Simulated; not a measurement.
According to the unnamed program at the PBE level (PAW), V in the bcc (W type) structure (Im-3m) relaxes to a = 2.996 Å.

Electronic character: metallic (no gap). The magnetic state found is non-magnetic (starting moments vanished).

An equation-of-state fit gives a bulk modulus of 182 GPa.

Measured, for comparison: a (Å) 3.021 [static lattice; 0 K; as given in Daniel Mejia-Rodriguez, S. B. Trickey, Physical review. B. (2018), arXiv:1807.09216] against 2.996; B₀ (GPa) 161 [static lattice; 0 K; as given in H. Levämäki, M. P. J. Punkkinen, K. Kokko et al., Physical Review B (2014), arXiv:1402.3671] against 182. The calculation is for a static lattice.

Symmetry was held in the PBE relaxation. The workflow began spin-polarised and lost its moments. The volume moved by 27 % from the start of the relaxation.

Potentials: the later of the program's two PAW sets.
